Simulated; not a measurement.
# H₂O+ (doublet): one geometry, many settings

What do other methods and options give for H₂O+ (doublet) at this geometry, and how long do they take?

Computed with an electronic-structure code, Gaussian basis. Level: the settings change from run to run.

12 further runs of the same task are left out: 1 for a mislabelled method, 3 that didn't finish, 8 set aside as unsound or not needed.

## Step 1: The geometry

The geometry is a PBE0/def2-TZVP stationary point (not a proven minimum) of the parent state, kept for this charge and spin.

3 atoms, charge 1, spin multiplicity 2.

Atoms are counted from 1 here; the program's logs count them from 0.

Bond lengths: O1–H2 0.960 Å, O1–H3 0.960 Å. Angles: H2–O1–H3 105.1°.

## Step 2: CCSD/6-31G*

in.yaml

```yaml
crystal:
  periodic: [false, false, false]
  atoms:
    - {symbol: O, position_ang: [0.000000, -0.065318, 0.000000]}
    - {symbol: H, position_ang: [0.000000, 0.518410, -0.761550]}
    - {symbol: H, position_ang: [0.000000, 0.518410, 0.761550]}
basis:
  gaussian: {orbitals: "6-31G*"}
total_charge: 1
magnetization: {spin_polarized: false, initial_magnetization: 1}
hamiltonian: {xc: {name: PBE}}
correlation: {method: ccsd, electrons: all}
accuracy: high
output: {forces: true}
```

Command:

```console
$ dft run in.yaml --threads 1 --pin off --events-out ev --progress --plain --max-ram 2393MiB
```

The program printed, shortened:

```text
Functional definition: PBE
  name "PBE"
  cite "Perdew, Burke & Ernzerhof, Phys. Rev. Lett. 77, 3865 (1996) doi:10.1103/PhysRevLett.77.3865"
  parent pbe
[...]
307 factors; integrals over basis functions are off by at most 3.2e-9 eV
[...]
mean field -2064.44230688 eV, -75.8668554485 hartree, gradient 1.2e-8 eV, S^2 0.750000; 0 other end points of the search recorded, 0 dependent functions left out
reference -2057.29774073 eV, -75.6042974853 hartree; 5, 4 occupied and 14, 15 virtual orbitals, 307 factors
second order -3.88038454 eV of doubles, -0.17020964 eV of singles
cycle   1  -4.33937246 eV  change   -2.9e-1 eV  update   3.0e-2
[...]
cycle  20  -4.45177881 eV  change   2.8e-10 eV  update  1.0e-10
[...]
Total energy: -2061.74951954 eV, -75.7678973389 hartree
Atom 0 at     0.000000    -0.065318     0.000000 Å, force     0.000000    -2.432528    -0.000000 eV/Å
Atom 1 at     0.000000     0.518410    -0.761550 Å, force    -0.000000     1.216264    -2.363911 eV/Å
Atom 2 at     0.000000     0.518410     0.761550 Å, force    -0.000000     1.216264     2.363911 eV/Å
Dipole moment:    -0.000000     0.482044     0.000000 e Å
```

Wall time 0.9 s (1 thread of Intel Xeon 6975P-C, shared host).

From the report: correlation -4.4518 eV; T1 0.012; largest double amplitude 0.04. The orbitals are Kohn-Sham ones, so correlation energy and T1 don't compare with those on Hartree-Fock orbitals.

## Step 3: CCSD(T) on UHF/def2-TZVP

in.yaml

```yaml
crystal:
  periodic: [false, false, false]
  atoms:
    - {symbol: O, position_ang: [0.000000, -0.065318, 0.000000]}
    - {symbol: H, position_ang: [0.000000, 0.518410, -0.761550]}
    - {symbol: H, position_ang: [0.000000, 0.518410, 0.761550]}
basis:
  gaussian: {orbitals: def2-TZVP}
total_charge: 1
magnetization: {spin_polarized: true, initial_magnetization: 1}
correlation: {method: ccsd_t, electrons: all}
```

The command is unchanged.

The program printed, shortened:

```text
Functional definition: HF
  name "HF"
  cite "Fock, Z. Phys. 61, 126 (1930) doi:10.1007/BF01340294"
  parent pbe
[...]
304 factors; integrals over basis functions are off by at most 1.5e-3 eV
[...]
mean field -2058.73702805 eV, -75.6571903187 hartree, gradient 1.4e-6 eV, S^2 0.756968; 1 other end points of the search recorded, 0 dependent functions left out
determinant -2058.73702805 eV, -75.6571903187 hartree, with singles and doubles -2064.85463586 eV, -75.8820082590 hartree
determinant -2056.51526632 eV, -75.5755420811 hartree, with singles and doubles -2062.66665068 eV, -75.8016012870 hartree
reference -2058.73702805 eV, -75.6571903187 hartree; 5, 4 occupied and 38, 39 virtual orbitals, 304 factors
second order -5.67354976 eV of doubles, -0.00000000 eV of singles
cycle   1  -6.11281527 eV  change   -9.7e-1 eV  update   1.1e-2
[...]
cycle   8  -6.12690756 eV  change   -1.9e-6 eV  update   2.5e-6
perturbative correction -0.11802879 eV, -0.0043374781 hartree
Total energy: -2064.98196440 eV, -75.8866874965 hartree
```

It took 0.75 s on 1 thread of Intel Xeon 6975P-C, shared host.

From the report: ⟨S²⟩ of the determinant 0.757 (pure doublet: 0.75); correlation -6.2449 eV; T1 0.006; largest double amplitude 0.03.

## Step 4: CCSDT(Q) on ROHF/6-31G

in.yaml

```yaml
crystal:
  periodic: [false, false, false]
  atoms:
    - {symbol: O, position_ang: [0.000000, -0.065318, 0.000000]}
    - {symbol: H, position_ang: [0.000000, 0.518410, -0.761550]}
    - {symbol: H, position_ang: [0.000000, 0.518410, 0.761550]}
basis:
  gaussian: {orbitals: 6-31G}
total_charge: 1
magnetization: {spin_polarized: false, initial_magnetization: 1}
correlation: {method: ccsdt_q, electrons: valence}
output: {forces: true}
```

Same command.

The program printed, shortened:

```text
Functional definition: HF
  name "HF"
  cite "Fock, Z. Phys. 61, 126 (1930) doi:10.1007/BF01340294"
  parent pbe
[...]
222 factors; integrals over basis functions are off by at most 2.2e-8 eV
[...]
mean field -2056.61201262 eV, -75.5790974420 hartree, gradient 1.1e-6 eV, S^2 0.750000; 1 other end points of the search recorded, 0 dependent functions left out
determinant -2056.61201262 eV, -75.5790974420 hartree, with singles and doubles -2059.43703931 eV, -75.6829152582 hartree
determinant -2054.71299207 eV, -75.5093097242 hartree, with singles and doubles -2057.45910950 eV, -75.6102276783 hartree
1 core orbitals not correlated: weight in the atoms' cores, before any rotation towards them, 1.000 or more for the frozen orbitals, at most 0.000 for the correlated occupied ones
reference -2056.61201262 eV, -75.5790974420 hartree; 4, 3 occupied and 8, 9 virtual orbitals, 222 factors
second order -2.45913329 eV of doubles, -0.02924006 eV of singles
cycle   1  -2.70408348 eV  change   -2.1e-1 eV  update   3.4e-2
[...]
cycle  12  -2.84644380 eV  change   -9.0e-8 eV  update   7.8e-7
perturbative correction -0.00453001 eV, -0.0001664747 hartree
[...]
Total energy: -2059.46298643 eV, -75.6838687970 hartree
Atom 0 at     0.000000    -0.065318     0.000000 Å, force    -0.000000    -1.732809    -0.000000 eV/Å
Atom 1 at     0.000000     0.518410    -0.761550 Å, force    -0.000000     0.866404    -2.903411 eV/Å
Atom 2 at     0.000000     0.518410     0.761550 Å, force    -0.000000     0.866404     2.903411 eV/Å
Dipole moment:    -0.000000     0.557472    -0.000000 e Å
```

Wall time 3.5 s (1 thread of Intel Xeon 6975P-C, shared host).

From the report: correlation -2.8510 eV; T1 0.012; largest double amplitude 0.04.

## Step 5: MRCISD+Q(relaxed)(5,5)/cc-pVDZ

Edit in.yaml of step 4 so:

```diff
@@ -7,6 +7,5 @@
 basis:
-  gaussian: {orbitals: 6-31G}
+  gaussian: {orbitals: cc-pVDZ}
 total_charge: 1
 magnetization: {spin_polarized: false, initial_magnetization: 1}
-correlation: {method: ccsdt_q, electrons: valence}
-output: {forces: true}
+correlation: {method: fic_mrcisd_q_relaxed, electrons: valence, active_space: {window: {electrons: 5, orbitals: 5}, states: [{multiplicity: 2, weights: [0.5, 1, 1]}]}}
```

Launched as before.

The program printed, shortened:

```text
Functional definition: HF
  name "HF"
  cite "Fock, Z. Phys. 61, 126 (1930) doi:10.1007/BF01340294"
  parent pbe
[...]
385 factors; integrals over basis functions are off by at most 1.1e-7 eV
[...]
mean field -2057.93485597 eV, -75.6277110384 hartree, gradient 1.8e-6 eV, S^2 0.750000; 0 other end points of the search recorded, 0 dependent functions left out
reference -2057.93485597 eV, -75.6277110384 hartree; 5, 4 occupied and 19, 20 virtual orbitals, 385 factors
state -2058.58222495 eV, -75.6515014097 hartree
state -2056.53413267 eV, -75.5762354069 hartree
state -2051.96106347 eV, -75.4081782135 hartree
contracted CI cycle   1: correlation 0.00000000 eV, 0.0000000000 hartree, residual 2.22e1 eV
contracted CI cycle   2: correlation -3.84487486 eV, -0.1412965448 hartree, residual 3.72e0 eV
contracted CI cycle   3: correlation -3.96664075 eV, -0.1457713589 hartree, residual 1.10e0 eV
[...]
contracted CI cycle   8: correlation -3.98988173 eV, -0.1466254490 hartree, residual 3.10e-1 eV
contracted CI cycle   9: correlation -3.98854543 eV, -0.1465763411 hartree, residual 1.80e-1 eV
contracted CI cycle  10: correlation -3.98886702 eV, -0.1465881592 hartree, residual 5.20e-2 eV
contracted CI cycle  11: correlation -3.98890319 eV, -0.1465894883 hartree, residual 2.29e-2 eV
contracted CI cycle  12: correlation -3.98890906 eV, -0.1465897042 hartree, residual 1.03e-2 eV
contracted CI cycle  13: correlation -3.98899373 eV, -0.1465928156 hartree, residual 4.29e-1 eV
contracted CI cycle  14: correlation -3.98890737 eV, -0.1465896421 hartree, residual 8.17e-3 eV
contracted CI cycle  15: correlation -3.98890829 eV, -0.1465896760 hartree, residual 3.26e-3 eV
contracted CI cycle  16: correlation -3.98890842 eV, -0.1465896807 hartree, residual 1.20e-3 eV
state -2051.96106347 eV, -75.4081782135 hartree; corrected -2056.10994342 eV, -75.5606467392 hartree
Total energy: -2059.15917756 eV, -75.6727040270 hartree
```

It took 1.2 s on 1 thread of Intel Xeon 6975P-C, shared host.

From the report: 48 determinants; active occupations (of the averaged states) 1.79, 1.60, 1.59, 0.01, 0.01.

## Step 6: BCCD on UHF/cc-pVDZ

in.yaml

```yaml
crystal:
  periodic: [false, false, false]
  atoms:
    - {symbol: O, position_ang: [0.000000, -0.065318, 0.000000]}
    - {symbol: H, position_ang: [0.000000, 0.518410, -0.761550]}
    - {symbol: H, position_ang: [0.000000, 0.518410, 0.761550]}
basis:
  gaussian: {orbitals: cc-pVDZ}
total_charge: 1
magnetization: {spin_polarized: true, initial_magnetization: 1}
correlation: {method: bccd, electrons: all}
```

Same command.

The program printed, shortened:

```text
Functional definition: HF
  name "HF"
  cite "Fock, Z. Phys. 61, 126 (1930) doi:10.1007/BF01340294"
  parent pbe
[...]
215 factors; integrals over basis functions are off by at most 1.1e-3 eV
[...]
mean field -2058.05788338 eV, -75.6322322125 hartree, gradient 2.3e-6 eV, S^2 0.756114; 1 other end points of the search recorded, 0 dependent functions left out
determinant -2058.05788338 eV, -75.6322322125 hartree, with singles and doubles -2062.66558775 eV, -75.8015622247 hartree
determinant -2055.78525657 eV, -75.5487147175 hartree, with singles and doubles -2060.39394799 eV, -75.7180810036 hartree
reference -2058.05788338 eV, -75.6322322125 hartree; 5, 4 occupied and 19, 20 virtual orbitals, 215 factors
second order -4.17062671 eV of doubles, -0.00000000 eV of singles
cycle   1  -4.60494720 eV  change   -2.1e-1 eV  update   1.4e-2
[...]
cycle   8  -4.61635802 eV  change    2.0e-7 eV  update   5.5e-6
Total energy: -2062.67424140 eV, -75.8018802406 hartree
```

Run time: 0.36 s. Hardware: 1 thread of Intel Xeon 6975P-C, shared host.

From the report: ⟨S²⟩ of the determinant 0.756 (pure doublet: 0.75); correlation -4.6164 eV; largest double amplitude 0.03.

## Step 7: BCCD on ROHF/6-31G

in.yaml

```yaml
crystal:
  periodic: [false, false, false]
  atoms:
    - {symbol: O, position_ang: [0.000000, -0.065318, 0.000000]}
    - {symbol: H, position_ang: [0.000000, 0.518410, -0.761550]}
    - {symbol: H, position_ang: [0.000000, 0.518410, 0.761550]}
basis:
  gaussian: {orbitals: 6-31G}
total_charge: 1
magnetization: {spin_polarized: false, initial_magnetization: 1}
correlation: {method: bccd, electrons: outside_noble_gas}
accuracy: high
output: {forces: true}
```

Same command.

The program printed, shortened:

```text
Functional definition: HF
  name "HF"
  cite "Fock, Z. Phys. 61, 126 (1930) doi:10.1007/BF01340294"
  parent pbe
[...]
226 factors; integrals over basis functions are off by at most 3.7e-9 eV
[...]
mean field -2056.61201264 eV, -75.5790974430 hartree, gradient 1.7e-8 eV, S^2 0.750000; 1 other end points of the search recorded, 0 dependent functions left out
determinant -2056.61201264 eV, -75.5790974430 hartree, with singles and doubles -2059.43703938 eV, -75.6829152605 hartree
determinant -2054.71299210 eV, -75.5093097252 hartree, with singles and doubles -2057.45910952 eV, -75.6102276791 hartree
1 core orbitals not correlated: weight in the atoms' cores, before any rotation towards them, 1.000 or more for the frozen orbitals, at most 0.000 for the correlated occupied ones
reference -2056.61201264 eV, -75.5790974430 hartree; 4, 3 occupied and 8, 9 virtual orbitals, 226 factors
second order -2.45913329 eV of doubles, -0.02924006 eV of singles
cycle   1  -2.82383776 eV  change    1.2e-3 eV  update   3.6e-3
[...]
cycle  17  -2.82209363 eV  change   2.2e-10 eV  update  1.7e-10
[...]
Total energy: -2059.43410627 eV, -75.6828074709 hartree
Atom 0 at     0.000000    -0.065318     0.000000 Å, force    -0.000000    -1.689212    -0.000000 eV/Å
Atom 1 at     0.000000     0.518410    -0.761550 Å, force     0.000000     0.844606    -2.873478 eV/Å
Atom 2 at     0.000000     0.518410     0.761550 Å, force     0.000000     0.844606     2.873478 eV/Å
Dipole moment:     0.000000     0.558247    -0.000000 e Å
```

It took 0.27 s on 1 thread of Intel Xeon 6975P-C, shared host.

From the report: correlation -2.8221 eV; largest double amplitude 0.04.

## Step 8: NEVPT4(SD)(3,5)/cc-pVDZ

in.yaml

```yaml
crystal:
  periodic: [false, false, false]
  atoms:
    - {symbol: O, position_ang: [0.000000, -0.065318, 0.000000]}
    - {symbol: H, position_ang: [0.000000, 0.518410, -0.761550]}
    - {symbol: H, position_ang: [0.000000, 0.518410, 0.761550]}
basis:
  gaussian: {orbitals: cc-pVDZ}
total_charge: 1
magnetization: {spin_polarized: false, initial_magnetization: 1}
correlation: {method: fic_nevpt4_sd, electrons: outside_noble_gas, active_space: {window: {electrons: 3, orbitals: 5}, states: [{multiplicity: 2, weights: [0.5, 1, 0.5]}], root: 2}}
scf: {lower_state_search: light}
```

Launched as before.

The program printed, shortened:

```text
Functional definition: HF
  name "HF"
  cite "Fock, Z. Phys. 61, 126 (1930) doi:10.1007/BF01340294"
  parent pbe
[...]
385 factors; integrals over basis functions are off by at most 1.1e-7 eV
[...]
mean field -2057.93485597 eV, -75.6277110384 hartree, gradient 1.8e-6 eV, S^2 0.750000; 0 other end points of the search recorded, 0 dependent functions left out
reference -2057.93485597 eV, -75.6277110384 hartree; 5, 4 occupied and 19, 20 virtual orbitals, 385 factors
state -2058.37266018 eV, -75.6438000466 hartree
state -2056.13150547 eV, -75.5614391299 hartree
state -2043.49686351 eV, -75.0971246022 hartree
state -2058.37266018 eV, -75.6438000466 hartree; corrected -2062.65609108 eV, -75.8012132287 hartree
state -2056.13150547 eV, -75.5614391299 hartree; corrected -2060.38215307 eV, -75.7176475482 hartree
state -2043.49686351 eV, -75.0971246022 hartree; corrected -2047.95298604 eV, -75.2608840845 hartree
Total energy: -2047.95298604 eV, -75.2608840845 hartree
```

Wall time 0.72 s (1 thread of Intel Xeon 6975P-C, shared host).

From the report: 26 determinants; active occupations (of the averaged states) 1.49, 1.24, 0.25, 0.01, 0.01.

## Step 9: CASSCF(7,7)/def2-SVP

in.yaml

```yaml
crystal:
  periodic: [false, false, false]
  atoms:
    - {symbol: O, position_ang: [0.000000, -0.065318, 0.000000]}
    - {symbol: H, position_ang: [0.000000, 0.518410, -0.761550]}
    - {symbol: H, position_ang: [0.000000, 0.518410, 0.761550]}
basis:
  gaussian: {orbitals: def2-SVP}
total_charge: 1
magnetization: {spin_polarized: false, initial_magnetization: 1}
correlation: {active_space: {window: {electrons: 7, orbitals: 7}, states: [{multiplicity: 2, weights: [1, 1]}, {multiplicity: 4, weights: [1]}]}}
accuracy: high
```

Launched as before.

The program printed:

```text
Functional definition: HF
  name "HF"
  cite "Fock, Z. Phys. 61, 126 (1930) doi:10.1007/BF01340294"
  parent pbe
  exchange = exact_x
  correlation = 0
432 factors; integrals over basis functions are off by at most 3.1e-9 eV
mean field evaluation 1: about -2054.1365 eV, gradient 3.2e1 eV
mean field evaluation 2: about -2054.1356 eV, gradient 3.2e1 eV
mean field evaluation 4: about -2056.0332 eV, gradient 1.5e0 eV
mean field evaluation 8: about -2056.0399 eV, gradient 1.8e-4 eV
mean field -2056.03992136 eV, -75.5580734761 hartree, gradient 1.0e-8 eV, S^2 0.750000; 0 other end points of the search recorded, 0 dependent functions left out
reference -2056.03992136 eV, -75.5580734761 hartree; 5, 4 occupied and 19, 20 virtual orbitals, 432 factors
state -2057.17293383 eV, -75.5997109162 hartree
state -2055.49211659 eV, -75.5379420222 hartree
state -2043.86969361 eV, -75.1108258555 hartree
Total energy: -2052.17824801 eV, -75.4161595980 hartree
```

Wall time 7 s (1 thread of Intel Xeon 6975P-C, shared host).

From the report: 1,225 determinants; active occupations (of the averaged states) 1.99, 1.98, 1.33, 1.32, 0.34, 0.02, 0.01.

## Step 10: All runs side by side

```tsv
level	correlated	functions	energy (eV)	time
CCSD/6-31G* (on PBE orbitals)	all	19	-2061.7495	0.9 s
CCSD(T) on UHF/def2-TZVP	all	43	-2064.9820	0.75 s
CCSDT(Q) on ROHF/6-31G	valence	13	-2059.4630	3.5 s
MRCISD+Q(relaxed)(5,5)/cc-pVDZ (mean of several states)	valence	24	-2059.1592	1.2 s
BCCD on UHF/cc-pVDZ	all	24	-2062.6742	0.36 s
BCCD on ROHF/6-31G	outside noble gas	13	-2059.4341	0.27 s
NEVPT4(SD)(3,5)/cc-pVDZ (excited root 2 of an average)	outside noble gas	24	-2047.9530	0.72 s
CASSCF(7,7)/def2-SVP (mean of several states)		24	-2052.1782	7 s
```

## Step 11: What came out

| quantity | value |
| --- | --- |
| runs | 8 |
| quickest | BCCD on ROHF/6-31G, 0.27 s |
| slowest | CASSCF(7,7)/def2-SVP (mean of several states), 7 s |

Total energies in different bases, with other cores or another treatment of relativity can't be set against each other. CASSCF(7,7)/def2-SVP (mean of several states) took 26 times as long as BCCD on ROHF/6-31G; the jobs differ in more than the method.
